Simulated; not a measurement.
**Al2H2 (singlet): one geometry, many settings at twist about Al1–Al2 = 90.0°**

What do other methods and options give for Al2H2 (singlet) at this geometry, and how long do they take?

The runs use an electronic-structure code, Gaussian basis; the settings change from run to run.

17 further runs of the same task are left out: 1 for a mislabelled method, 14 that didn't finish, 2 set aside as unsound or not needed.

## 1. The geometry

The geometry derives from a PBE0/def2-TZVP stationary point (not a proven minimum). One half is turned about the bond named; the halves are rigid.

4 atoms, charge 0, spin multiplicity 1.

Atoms are counted from 1 here; the program's logs count them from 0.

Bond lengths: Al1–Al2 2.635 Å, Al1–H3 1.622 Å, Al2–H4 1.622 Å. Angles: Al2–Al1–H3 120.2°, Al1–Al2–H4 120.2°.

## 2. CCSD on RHF/def2-SVP

The input, in.yaml:

```yaml
crystal:
  periodic: [false, false, false]
  atoms:
    - {symbol: Al, position_ang: [0.025245, -0.178577, 1.305447]}
    - {symbol: Al, position_ang: [0.025245, 0.128431, -1.311331]}
    - {symbol: H, position_ang: [0.025245, 1.118825, 2.279574]}
    - {symbol: H, position_ang: [-1.376828, 0.223550, -2.122083]}
basis:
  gaussian: {orbitals: def2-SVP}
magnetization: {spin_polarized: false}
correlation: {method: ccsd, electrons: outside_noble_gas}
scf: {lower_state_search: off}
output: {forces: true}
```

Command:

```bash
$ dft run in.yaml --threads 1 --pin off --events-out ev --progress --plain --max-ram 2393MiB
```

The log of the run:

```text
Functional definition: HF
  name "HF"
  cite "Fock, Z. Phys. 61, 126 (1930) doi:10.1007/BF01340294"
  parent pbe
  exchange = exact_x
  correlation = 0
these checks for a lower state are left out or cut short: starts, cluster_reference, orbital_swaps, neighbouring_geometries, increment
422 factors; integrals over basis functions are off by at most 1.2e-3 eV
mean field evaluation 1: about -13189.9280 eV, gradient 8.8e0 eV
mean field evaluation 2: about -13189.9301 eV, gradient 8.8e0 eV
mean field evaluation 4: about -13190.5182 eV, gradient 7.3e-1 eV
mean field evaluation 8: about -13190.5284 eV, gradient 1.3e-2 eV
mean field -13190.52844568 eV, -484.7429795173 hartree, gradient 2.3e-6 eV, S^2 0.000000; 0 other end points of the search recorded, 0 dependent functions left out; unrestricted orbitals would lower it
10 core orbitals not correlated: weight in the atoms' cores, before any rotation towards them, 1.000 or more for the frozen orbitals, at most 0.000 for the correlated occupied ones
reference -13190.52844568 eV, -484.7429795173 hartree; 4, 4 occupied and 32, 32 virtual orbitals, 422 factors
second order -3.10244485 eV of doubles, -0.00000000 eV of singles
cycle   1  -3.76207695 eV  change   -6.6e-1 eV  update   9.7e-2
cycle   2  -4.12015595 eV  change   -3.6e-1 eV  update   4.9e-2
cycle   3  -4.15071830 eV  change   -3.1e-2 eV  update   1.9e-2
cycle   4  -4.15211015 eV  change   -1.4e-3 eV  update   9.6e-3
cycle   5  -4.15395693 eV  change   -1.8e-3 eV  update   4.7e-3
cycle   6  -4.15328879 eV  change    6.7e-4 eV  update   2.3e-3
cycle   7  -4.15363930 eV  change   -3.5e-4 eV  update   1.2e-3
cycle   8  -4.15453566 eV  change   -9.0e-4 eV  update   5.6e-4
cycle   9  -4.15422252 eV  change    3.1e-4 eV  update   2.5e-4
cycle  10  -4.15421297 eV  change    9.5e-6 eV  update   1.1e-4
cycle  11  -4.15422578 eV  change   -1.3e-5 eV  update   4.8e-5
cycle  12  -4.15424418 eV  change   -1.8e-5 eV  update   1.7e-5
cycle  13  -4.15423991 eV  change    4.3e-6 eV  update   8.1e-6
cycle  14  -4.15423235 eV  change    7.6e-6 eV  update   3.3e-6
cycle  15  -4.15423219 eV  change    1.6e-7 eV  update   1.3e-6
the calculation of the forces begins
Total energy: -13194.68267786 eV, -484.8956447343 hartree
Atom 0 at     0.025245    -0.178577     1.305447 Å, force    -0.449474    -0.210423     0.240836 eV/Å
Atom 1 at     0.025245     0.128431    -1.311331 Å, force     0.180926     0.477142    -0.209544 eV/Å
Atom 2 at     0.025245     1.118825     2.279574 Å, force     0.268246     0.021205    -0.183332 eV/Å
Atom 3 at    -1.376828     0.223550    -2.122083 Å, force     0.000302    -0.287924     0.152040 eV/Å
Dipole moment:     0.144663    -0.143677    -0.016857 e Å
Checks for a lower state left out: starts, cluster_reference, orbital_swaps, neighbouring_geometries, increment
```

Wall time 0.6 s (1 thread of Intel Xeon Platinum 8488C, shared host).

From the report: correlation -4.1542 eV; T1 0.029; largest double amplitude 0.20.

## 3. CASSCF(2,2)/6-31G

Edit in.yaml of step 2 so:

```diff
@@ -8,6 +8,3 @@
 basis:
-  gaussian: {orbitals: def2-SVP}
-magnetization: {spin_polarized: false}
-correlation: {method: ccsd, electrons: outside_noble_gas}
-scf: {lower_state_search: off}
-output: {forces: true}
+  gaussian: {orbitals: 6-31G}
+correlation: {active_space: {window: {electrons: 2, orbitals: 2}}}
```

Launched as before.

The log of the run:

```text
Functional definition: HF
  name "HF"
  cite "Fock, Z. Phys. 61, 126 (1930) doi:10.1007/BF01340294"
  parent pbe
  exchange = exact_x
  correlation = 0
340 factors; integrals over basis functions are off by at most 1.2e-4 eV
mean field evaluation 1: about -13192.9085 eV, gradient 7.2e0 eV
mean field evaluation 2: about -13192.9106 eV, gradient 7.2e0 eV
mean field evaluation 4: about -13193.3670 eV, gradient 6.2e-1 eV
mean field evaluation 8: about -13193.3757 eV, gradient 4.0e-3 eV
mean field -13193.37569393 eV, -484.8476139608 hartree, gradient 1.2e-6 eV, S^2 0.000000; 0 other end points of the search recorded, 0 dependent functions left out
reference -13193.37569393 eV, -484.8476139608 hartree; 14, 14 occupied and 16, 16 virtual orbitals, 340 factors
state -13194.13348414 eV, -484.8754622372 hartree
Total energy: -13194.13348414 eV, -484.8754622372 hartree
```

Wall time 0.3 s (1 thread of Intel Xeon Platinum 8488C, shared host).

From the report: 4 determinants; active occupations 1.72, 0.28.

## 4. CASCI(2,2)/6-31G

Edit in.yaml of step 3 so:

```diff
@@ -9,2 +9,4 @@
   gaussian: {orbitals: 6-31G}
-correlation: {active_space: {window: {electrons: 2, orbitals: 2}}}
+hamiltonian: {pseudopotentials: {relativity: scalar}}
+correlation: {active_space: {window: {electrons: 2, orbitals: 2}, fixed_orbitals: true, states: [{multiplicity: 1, weights: [1, 1, 1]}]}}
+accuracy: high
```

Launched as before.

The log of the run:

```text
Functional definition: HF
  name "HF"
  cite "Fock, Z. Phys. 61, 126 (1930) doi:10.1007/BF01340294"
  parent pbe
  exchange = exact_x
  correlation = 0
650 factors; integrals over basis functions are off by at most 3.7e-9 eV
mean field evaluation 1: about -13214.4909 eV, gradient 7.2e0 eV
mean field evaluation 2: about -13214.4935 eV, gradient 7.2e0 eV
mean field evaluation 4: about -13214.9494 eV, gradient 6.1e-1 eV
mean field evaluation 8: about -13214.9577 eV, gradient 4.1e-3 eV
mean field -13214.95774759 eV, -485.6407398040 hartree, gradient 3.0e-8 eV, S^2 0.000000; 0 other end points of the search recorded, 0 dependent functions left out
reference -13214.95774759 eV, -485.6407398040 hartree; 14, 14 occupied and 16, 16 virtual orbitals, 650 factors
state -13215.19759631 eV, -485.6495540817 hartree
state -13213.10495420 eV, -485.5726509025 hartree
state -13211.74399212 eV, -485.5226364686 hartree
Total energy: -13213.34884754 eV, -485.5816138176 hartree
Relativity: scalar
```

Run time: 0.42 s. Hardware: 1 thread of Intel Xeon Platinum 8488C, shared host.

From the report: 2 determinants; active occupations (of the averaged states) 1.00, 1.00.

## 5. MP2 on RHF/cc-pVDZ

The input, in.yaml:

```yaml
crystal:
  periodic: [false, false, false]
  atoms:
    - {symbol: Al, position_ang: [0.025245, -0.178577, 1.305447]}
    - {symbol: Al, position_ang: [0.025245, 0.128431, -1.311331]}
    - {symbol: H, position_ang: [0.025245, 1.118825, 2.279574]}
    - {symbol: H, position_ang: [-1.376828, 0.223550, -2.122083]}
basis:
  gaussian: {orbitals: cc-pVDZ}
magnetization: {spin_polarized: false}
correlation: {method: mp2, electrons: outside_noble_gas}
```

Same command.

The log of the run:

```text
Functional definition: HF
  name "HF"
  cite "Fock, Z. Phys. 61, 126 (1930) doi:10.1007/BF01340294"
  parent pbe
  exchange = exact_x
  correlation = 0
448 factors; integrals over basis functions are off by at most 9.6e-4 eV
mean field evaluation 1: about -13194.3284 eV, gradient 8.5e0 eV
mean field evaluation 2: about -13194.3302 eV, gradient 8.5e0 eV
mean field evaluation 4: about -13194.9127 eV, gradient 7.0e-1 eV
mean field evaluation 8: about -13194.9229 eV, gradient 3.6e-3 eV
mean field -13194.92285710 eV, -484.9044711585 hartree, gradient 6.1e-6 eV, S^2 0.000000; 0 other end points of the search recorded, 0 dependent functions left out; unrestricted orbitals would lower it
mean field evaluation 16: about -13195.5855 eV, gradient 9.7e-2 eV
10 core orbitals not correlated: weight in the atoms' cores, before any rotation towards them, 1.000 or more for the frozen orbitals, at most 0.000 for the correlated occupied ones
reference -13194.92285710 eV, -484.9044711585 hartree; 4, 4 occupied and 32, 32 virtual orbitals, 448 factors
second order -3.20527038 eV of doubles, -0.00000000 eV of singles
Total energy: -13198.12812748 eV, -485.0222626722 hartree
```

Run time: 0.3 s. Hardware: 1 thread of Intel Xeon Platinum 8488C, shared host.

## 6. CASCI(2,7)/6-31G

Edit in.yaml of step 5 so:

```diff
@@ -8,4 +8,3 @@
 basis:
-  gaussian: {orbitals: cc-pVDZ}
-magnetization: {spin_polarized: false}
-correlation: {method: mp2, electrons: outside_noble_gas}
+  gaussian: {orbitals: 6-31G}
+correlation: {active_space: {window: {electrons: 2, orbitals: 7}, fixed_orbitals: true, states: [{multiplicity: 1, weights: [1, 1, 1, 1]}]}}
```

The command is unchanged.

The log of the run:

```text
Functional definition: HF
  name "HF"
  cite "Fock, Z. Phys. 61, 126 (1930) doi:10.1007/BF01340294"
  parent pbe
  exchange = exact_x
  correlation = 0
611 factors; integrals over basis functions are off by at most 1.5e-7 eV
mean field evaluation 1: about -13192.9082 eV, gradient 7.2e0 eV
mean field evaluation 2: about -13192.9105 eV, gradient 7.2e0 eV
mean field evaluation 4: about -13193.3673 eV, gradient 6.2e-1 eV
mean field evaluation 8: about -13193.3758 eV, gradient 4.1e-3 eV
mean field -13193.37576825 eV, -484.8476166920 hartree, gradient 1.3e-6 eV, S^2 0.000000; 0 other end points of the search recorded, 0 dependent functions left out
reference -13193.37576825 eV, -484.8476166920 hartree; 14, 14 occupied and 16, 16 virtual orbitals, 611 factors
state -13193.88830521 eV, -484.8664520776 hartree
state -13192.28799894 eV, -484.8076419071 hartree
state -13191.67390741 eV, -484.7850744594 hartree
state -13190.48955084 eV, -484.7415501584 hartree
Total energy: -13192.08494060 eV, -484.8001796506 hartree
```

Run time: 0.27 s. Hardware: 1 thread of Intel Xeon Platinum 8488C, shared host.

From the report: 25 determinants; active occupations (of the averaged states) 0.92, 0.68, 0.31, 0.08, 0.01, 0.00, 0.00.

## 7. HF/cc-pVDZ

Edit in.yaml of step 6 so:

```diff
@@ -8,3 +8,6 @@
 basis:
-  gaussian: {orbitals: 6-31G}
-correlation: {active_space: {window: {electrons: 2, orbitals: 7}, fixed_orbitals: true, states: [{multiplicity: 1, weights: [1, 1, 1, 1]}]}}
+  gaussian: {orbitals: cc-pVDZ, point_charges: [{charge: 0.50, position_ang: [2.593, 0.944, -0.919]}]}
+magnetization: {spin_polarized: false}
+hamiltonian: {xc: hf}
+scf: {lower_state_search: off}
+output: {orbitals: {seedname: orbitals}}
```

The command is unchanged.

The log of the run:

```text
Functional definition: HF
  name "HF"
  cite "Fock, Z. Phys. 61, 126 (1930) doi:10.1007/BF01340294"
  parent pbe
  exchange = exact_x
  correlation = 0
these checks for a lower state are left out or cut short: stability, starts, cluster_reference, orbital_swaps, neighbouring_geometries, increment
448 factors; integrals over basis functions are off by at most 1.1e-3 eV
mean field evaluation 1: about -13194.9219 eV, gradient 8.6e0 eV
mean field evaluation 2: about -13194.9232 eV, gradient 8.6e0 eV
mean field evaluation 4: about -13195.5518 eV, gradient 7.7e-1 eV
mean field evaluation 8: about -13195.5628 eV, gradient 4.2e-3 eV
mean field -13195.56279868 eV, -484.9279885778 hartree, gradient 6.7e-6 eV, S^2 0.000000; 0 other end points of the search recorded, 0 dependent functions left out
reference -13195.56279868 eV, -484.9279885778 hartree; 14, 14 occupied and 32, 32 virtual orbitals, 448 factors
Total energy: -13195.56279868 eV, -484.9279885778 hartree
Checks for a lower state left out: stability, starts, cluster_reference, orbital_swaps, neighbouring_geometries, increment
```

Wall time 0.21 s (1 thread of Intel Xeon Platinum 8488C, shared host).

## 8. The runs in one table

Where basis and cores are those of an earlier FCI/6-31G run (-13196.2868 eV), and the state is the same kind, the miss against it is given.

| level | correlated | functions | energy (eV) | from FCI (meV) | time |
| --- | --- | --- | --- | --- | --- |
| CCSD on RHF/def2-SVP | outside noble gas | 46 | -13194.6827 |  | 0.6 s |
| CASSCF(2,2)/6-31G |  | 30 | -13194.1335 | 2153.3 | 0.3 s |
| CASCI(2,2)/6-31G (mean of several states, relativity set) |  | 30 | -13213.3488 |  | 0.42 s |
| MP2 on RHF/cc-pVDZ | outside noble gas | 46 | -13198.1281 |  | 0.3 s |
| CASCI(2,7)/6-31G (mean of several states) |  | 30 | -13192.0849 |  | 0.27 s |
| HF/cc-pVDZ (beside a point charge) |  | 46 | -13195.5628 |  | 0.21 s |

## 9. Summary of results

| quantity | value |
| --- | --- |
| runs | 6 |
| quickest | HF/cc-pVDZ (beside a point charge), 0.21 s |
| slowest | CCSD on RHF/def2-SVP, 0.6 s |

In words: Total energies in different bases, with other cores or another treatment of relativity can't be set against each other. CCSD on RHF/def2-SVP took 3 times as long as HF/cc-pVDZ (beside a point charge); the jobs differ in more than the method. Hartree-Fock, CASSCF and CASCI lack dynamic correlation by design.
